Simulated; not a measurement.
# C3H7O+: single points with varied inputs

Aim: run C3H7O+ under a spread of inputs, and see what each costs and gives.

Program: an electronic-structure code, Gaussian basis. Level of theory: the settings change from run to run. These are calculated values, not measurements.

**1. The geometry**

An earlier PBE0-D4 in a triple-zeta def2 set relaxation fixed the geometry.

11 atoms, charge 1, spin multiplicity 1.

Atoms are counted from 1 here; the program's logs count them from 0.

Bond lengths: C1–C2 1.456 Å, C1–H5 1.087 Å, C1–H6 1.098 Å, C1–H7 1.098 Å, C2–C3 1.469 Å, C2–O4 1.272 Å, C3–H8 1.087 Å, C3–H9 1.097 Å, C3–H10 1.097 Å, O4–H11 0.975 Å. Angles: C2–C1–H5 112.8°, C2–C1–H6 108.3°, C2–C1–H7 108.3°, H5–C1–H6 111.1°, H5–C1–H7 111.1°, H6–C1–H7 104.8°, C1–C2–C3 123.1°, C1–C2–O4 116.2°, C3–C2–O4 120.7°, C2–C3–H8 112.0°, C2–C3–H9 109.3°, C2–C3–H10 109.5°, H8–C3–H9 109.4°, H8–C3–H10 109.5°, H9–C3–H10 106.9°, C2–O4–H11 114.4°.

**2. CCSD/ANO-RCC-VTZP**

Options: multiplicity 3, finite nuclei, 2 DIIS vectors.

in.yaml

```yaml
crystal:
  periodic: [false, false, false]
  atoms:
    - {symbol: C, position_ang: [-0.409425, 1.164346, -0.683962]}
    - {symbol: C, position_ang: [-0.158242, -0.199036, -0.240050]}
    - {symbol: C, position_ang: [0.606763, -0.519109, 0.971982]}
    - {symbol: O, position_ang: [-0.641333, -1.124330, -0.966220]}
    - {symbol: H, position_ang: [-0.991925, 1.207501, -1.600824]}
    - {symbol: H, position_ang: [-0.910741, 1.705204, 0.129511]}
    - {symbol: H, position_ang: [0.557154, 1.671112, -0.804932]}
    - {symbol: H, position_ang: [0.946383, 0.375344, 1.488138]}
    - {symbol: H, position_ang: [1.473075, -1.136114, 0.702295]}
    - {symbol: H, position_ang: [-0.014437, -1.119019, 1.648508]}
    - {symbol: H, position_ang: [-0.457291, -2.025888, -0.644446]}
basis:
  gaussian: {orbitals: ANO-RCC-VTZP, nuclear_model: gaussian}
total_charge: 1
magnetization: {spin_polarized: true, initial_magnetization: 2}
hamiltonian: {xc: {name: HF}}
correlation: {method: ccsd, diis_vectors: 2}
```

The run is started by

```console
$ dft run in.yaml --threads 2 --pin off --events-out ev --progress --plain --max-ram 32768MiB --backend cuda --devices 0, --max-vram 18GiB
```

Output:

```text
Functional definition: HF
  name "HF"
  cite "Fock, Z. Phys. 61, 126 (1930) doi:10.1007/BF01340294"
  parent pbe
  exchange = exact_x
  correlation = 0
1235 factors; integrals over basis functions are off by at most 1.1e-3 eV
mean field evaluation 1: about -5224.7639 eV, gradient 3.6e1 eV
mean field evaluation 2: about -5224.8923 eV, gradient 3.6e1 eV
mean field evaluation 4: about -5230.7799 eV, gradient 4.1e0 eV
mean field evaluation 8: about -5231.2211 eV, gradient 6.5e-1 eV
mean field evaluation 16: about -5231.2664 eV, gradient 3.2e-3 eV
mean field evaluation 32: about -5228.7950 eV, gradient 1.5e1 eV
mean field evaluation 64: about -5231.5208 eV, gradient 2.6e-1 eV
mean field evaluation 96: about -5231.3801 eV, gradient 5.9e-1 eV
mean field evaluation 128: about -5219.5795 eV, gradient 3.0e1 eV
mean field evaluation 160: about -5230.2137 eV, gradient 2.4e0 eV
mean field evaluation 192: about -5230.4291 eV, gradient 3.0e0 eV
mean field evaluation 224: about -5229.5855 eV, gradient 6.0e0 eV
mean field evaluation 256: about -5230.1583 eV, gradient 4.9e-1 eV
mean field evaluation 288: about -5225.2088 eV, gradient 1.2e-1 eV
mean field evaluation 320: about -5225.7959 eV, gradient 9.1e-4 eV
mean field evaluation 352: about -5225.8598 eV, gradient 3.6e-1 eV
mean field evaluation 384: about -5231.5287 eV, gradient 1.3e-3 eV
mean field evaluation 416: about -5231.2095 eV, gradient 5.1e-3 eV
mean field evaluation 448: about -5229.1998 eV, gradient 2.7e-3 eV
mean field evaluation 480: about -5226.0723 eV, gradient 1.6e1 eV
mean field -5231.52870579 eV, -192.2551338804 hartree, gradient 4.2e-6 eV, S^2 2.023265; 15 other end points of the search recorded, 0 dependent functions left out
determinant -5231.52870579 eV, -192.2551338804 hartree, with singles and doubles -5251.58272393 eV, -192.9921054537 hartree
determinant -5231.26643686 eV, -192.2454956749 hartree, with singles and doubles -5252.22649266 eV, -193.0157635184 hartree
determinant -5231.20949666 eV, -192.2434031611 hartree, with singles and doubles -5252.17835223 eV, -193.0139943901 hartree
determinant -5229.19979605 eV, -192.1695480259 hartree, with singles and doubles -5250.39484988 eV, -192.9484518876 hartree
determinant -5231.52870579 eV, -192.2551338804 hartree, with singles and doubles -5251.40433815 eV, -192.9855498971 hartree
determinant -5231.26643686 eV, -192.2454956749 hartree, with singles and doubles -5252.01122809 eV, -193.0078526913 hartree
determinant -5231.20949666 eV, -192.2434031611 hartree, with singles and doubles -5251.99009997 eV, -193.0070762471 hartree
4 core orbitals not correlated: weight in the atoms' cores, before any rotation towards them, 1.000 or more for the frozen orbitals, at most 0.000 for the correlated occupied ones
reference -5231.26643686 eV, -192.2454956749 hartree; 13, 11 occupied and 201, 203 virtual orbitals, 1235 factors
second order -19.71904473 eV of doubles, -0.00000000 eV of singles
cycle   1  -20.74479050 eV  change    7.3e-7 eV  update   3.9e-6
Total energy: -5252.01122736 eV, -193.0078526645 hartree
Relativity: scalar
```

It took 50 s on 1 × H100 (card shared with other runs) with 2 threads, shared host; peak host memory 1.5 GiB.

⟨S²⟩ 2.019, T1 0.025.

**3. r2SCANh/6-31G***

Options: atoms shaken by 0.15 Å, density fitting with cc-pVTZ-jkfit, D3(BJ) with three-body dispersion.

in.yaml

```yaml
crystal:
  periodic: [false, false, false]
  atoms:
    - {symbol: C, position_ang: [-0.338460, 1.052183, -0.959929]}
    - {symbol: C, position_ang: [-0.107715, -0.325848, -0.218767]}
    - {symbol: C, position_ang: [0.581398, -0.040477, 0.878292]}
    - {symbol: O, position_ang: [-0.484561, -1.049182, -1.104768]}
    - {symbol: H, position_ang: [-1.104621, 1.091176, -1.518355]}
    - {symbol: H, position_ang: [-0.902998, 1.576613, 0.144387]}
    - {symbol: H, position_ang: [0.655705, 1.753935, -0.644566]}
    - {symbol: H, position_ang: [1.047609, 0.274011, 1.189291]}
    - {symbol: H, position_ang: [1.540329, -1.228672, 0.689213]}
    - {symbol: H, position_ang: [-0.167572, -1.211161, 1.706289]}
    - {symbol: H, position_ang: [-0.485962, -2.281761, -0.670950]}
basis:
  gaussian: {orbitals: "6-31G*", fitting: {mean_field: cc-pVTZ-jkfit}}
total_charge: 1
hamiltonian: {xc: {name: r2SCANh}, dispersion: d3bjatm}
```

The run is started by

```console
$ dft run in.yaml --threads 2 --pin off --events-out ev --progress --plain --max-ram 32768MiB --backend cpu
```

Output:

```text
Functional definition: r2SCANh
  name "r2SCANh"
  cite "Bursch, Neugebauer, Ehlert & Grimme, J. Chem. Phys. 156, 134105 (2022) doi:10.1063/5.0086040"
  cite "Furness, Kaplan, Ning, Perdew & Sun, J. Phys. Chem. Lett. 11, 8208 (2020) doi:10.1021/acs.jpclett.0c02405"
  cite "Furness, Kaplan, Ning, Perdew & Sun, J. Phys. Chem. Lett. 11, 9248 (2020) doi:10.1021/acs.jpclett.0c03077"
  parent r2scan
  parameter a = 0.1
  parameter k0 = 0.174
  parameter k1 = 0.065
  parameter a1 = 4.9479
  exchange = (1 - a)*r2scan_x(k0 = k0, k1 = k1, a1 = a1) + a*exact_x
  correlation = r2scan_c
526 factors; integrals over basis functions are off by at most 1.3e-1 eV
mean field evaluation 1: about -5218.7591 eV, gradient 9.2e1 eV
mean field evaluation 2: about -5176.0788 eV, gradient 1.4e2 eV
mean field evaluation 4: about -5240.7808 eV, gradient 2.0e1 eV
mean field evaluation 8: about -5241.6027 eV, gradient 9.9e-2 eV
mean field evaluation 16: about -5241.6093 eV, gradient 2.9e-5 eV
mean field -5241.60934998 eV, -192.6255907212 hartree, gradient 2.9e-5 eV, S^2 0.000000; 0 other end points of the search recorded, 0 dependent functions left out
reference -5241.60935592 eV, -192.6255909396 hartree; 16, 16 occupied and 58, 58 virtual orbitals, 526 factors
Total energy: -5241.67145821 eV, -192.6278731567 hartree
```

It took 2.5 s on 2 threads, shared host.

**4. PBE0/6-31G**

This run has charge +2, multiplicity 2, coordinates scaled by 1.12, density fitting with def2-universal-jkfit, a point charge of 1.00 e beside it, D3(BJ) with three-body dispersion.

in.yaml

```yaml
crystal:
  periodic: [false, false, false]
  atoms:
    - {symbol: C, position_ang: [-0.458556, 1.304068, -0.766037]}
    - {symbol: C, position_ang: [-0.177231, -0.222920, -0.268855]}
    - {symbol: C, position_ang: [0.679575, -0.581402, 1.088620]}
    - {symbol: O, position_ang: [-0.718293, -1.259250, -1.082167]}
    - {symbol: H, position_ang: [-1.110956, 1.352401, -1.792923]}
    - {symbol: H, position_ang: [-1.020030, 1.909829, 0.145052]}
    - {symbol: H, position_ang: [0.624013, 1.871645, -0.901523]}
    - {symbol: H, position_ang: [1.059949, 0.420385, 1.666714]}
    - {symbol: H, position_ang: [1.649844, -1.272448, 0.786571]}
    - {symbol: H, position_ang: [-0.016170, -1.253302, 1.846329]}
    - {symbol: H, position_ang: [-0.512166, -2.268995, -0.721780]}
basis:
  gaussian: {orbitals: 6-31G, fitting: {mean_field: def2-universal-jkfit}, point_charges: [{charge: 1.00, position_ang: [4.728, -0.376, -0.757]}]}
total_charge: 2
magnetization: {spin_polarized: true, initial_magnetization: 1}
hamiltonian: {xc: {name: PBE0}, dispersion: d3bjatm}
```

Same command.

Output:

```text
Functional definition: PBE0
  name "PBE0"
  cite "Adamo & Barone, J. Chem. Phys. 110, 6158 (1999) doi:10.1063/1.478522"
  cite "Perdew, Burke & Ernzerhof, Phys. Rev. Lett. 77, 3865 (1996) doi:10.1103/PhysRevLett.77.3865"
  parent pbe
  parameter a = 0.25
  parameter kappa = 0.804
  parameter beta = 0.06672455060314922
  exchange = (1 - a)*pbe_x(kappa = kappa, mu = beta*pi^2/3) + a*exact_x
  correlation = pbe_c(beta = beta)
428 factors; integrals over basis functions are off by at most 7.2e-2 eV
mean field evaluation 1: about -5215.3277 eV, gradient 5.9e1 eV
mean field evaluation 2: about -5158.9445 eV, gradient 1.1e2 eV
mean field evaluation 4: about -5229.6684 eV, gradient 1.1e1 eV
mean field evaluation 8: about -5230.5427 eV, gradient 1.1e0 eV
mean field evaluation 16: about -5230.5728 eV, gradient 1.6e-2 eV
mean field evaluation 32: about -5230.5731 eV, gradient 2.5e-4 eV
mean field -5230.57308446 eV, -192.2200154440 hartree, gradient 9.6e-6 eV, S^2 0.756899; 6 other end points of the search recorded, 0 dependent functions left out
reference -5230.57310329 eV, -192.2200161360 hartree; 16, 15 occupied and 34, 35 virtual orbitals, 428 factors
Total energy: -5230.71116404 eV, -192.2250897752 hartree
```

Wall time 6.5 s (2 threads, shared host).

⟨S²⟩ 0.757.

**5. wB97/def2-mTZVP**

Set apart from the defaults: charge 0, multiplicity 2, atoms shaken by 0.15 Å, high accuracy, the search for lower states set to off.

in.yaml

```yaml
crystal:
  periodic: [false, false, false]
  atoms:
    - {symbol: C, position_ang: [-0.706673, 1.370370, -0.340219]}
    - {symbol: C, position_ang: [0.000251, -0.176485, -0.518875]}
    - {symbol: C, position_ang: [0.679050, -0.583264, 1.130359]}
    - {symbol: O, position_ang: [-0.834973, -0.918351, -1.234571]}
    - {symbol: H, position_ang: [-1.054697, 1.110546, -1.533680]}
    - {symbol: H, position_ang: [-0.730042, 1.667811, 0.160829]}
    - {symbol: H, position_ang: [0.535910, 1.609666, -0.748563]}
    - {symbol: H, position_ang: [0.905416, 0.500643, 1.576993]}
    - {symbol: H, position_ang: [1.519461, -1.160901, 0.885859]}
    - {symbol: H, position_ang: [0.055190, -1.073442, 1.698708]}
    - {symbol: H, position_ang: [-0.292606, -2.204320, -0.471572]}
basis:
  gaussian: {orbitals: def2-mTZVP}
magnetization: {spin_polarized: true, initial_magnetization: 1}
hamiltonian: {xc: {name: wB97}}
accuracy: high
scf: {lower_state_search: off}
```

Launched as before.

Output:

```text
Functional definition: wB97
  name "wB97"
  cite "Chai & Head-Gordon, J. Chem. Phys. 128, 084106 (2008) doi:10.1063/1.2834918"
  cite "Becke, J. Chem. Phys. 107, 8554 (1997) doi:10.1063/1.475007"
  parameter omega = 0.4/bohr
  parameter cx1 = 1.13116
  parameter cx2 = -2.74915
  parameter cx3 = 12.0900
  parameter cx4 = -5.71642
  parameter css1 = -2.55352
  parameter css2 = 11.8926
  parameter css3 = -26.9452
  parameter css4 = 17.0927
  parameter cos1 = 3.99051
  parameter cos2 = -17.0066
  parameter cos3 = 1.07292
  parameter cos4 = 8.88211
  # The coefficients of nought are those of the uniform gas.
  exchange = spin_sum(e_x_unif_sr(omega)*poly(b97_u_x, 1, cx1, cx2, cx3, cx4)) + exact_x_lr(omega)
  correlation = spin_sum(e_c_pw_same_spin*poly(b97_u_same, 1, css1, css2, css3, css4))
      + integral(e_c_pw_opposite_spin*poly(b97_u_opposite, 1, cos1, cos2, cos3, cos4))
these checks for a lower state are left out or cut short: stability, starts, cluster_reference, orbital_swaps, neighbouring_geometries, increment
2206 factors; integrals over basis functions are off by at most 3.9e-9 eV
598 factors; integrals over basis functions are off by at most 2.4e-9 eV
mean field evaluation 1: about -5239.0588 eV, gradient 4.4e1 eV
mean field evaluation 2: about -5240.3892 eV, gradient 4.4e1 eV
mean field evaluation 4: about -5248.3903 eV, gradient 3.8e0 eV
mean field evaluation 8: about -5248.5007 eV, gradient 4.2e-1 eV
mean field evaluation 16: about -5248.8191 eV, gradient 4.6e-1 eV
mean field -5248.82383665 eV, -192.8907182164 hartree, gradient 3.5e-8 eV, S^2 0.770763; 0 other end points of the search recorded, 0 dependent functions left out
reference -5248.82383589 eV, -192.8907181884 hartree; 17, 16 occupied and 85, 86 virtual orbitals, 2206 factors
Total energy: -5248.82383589 eV, -192.8907181884 hartree
Checks for a lower state left out: stability, starts, cluster_reference, orbital_swaps, neighbouring_geometries, increment
```

It took 33 s on 2 threads, shared host.

⟨S²⟩ 0.771.

(Part 1 of 2 ends here.)

Hardware for the timed runs behind this: 2 threads (processor not recorded), plus one NVIDIA H100 GPU for one of the runs. Some GPUs were shared, and the program was a development build.
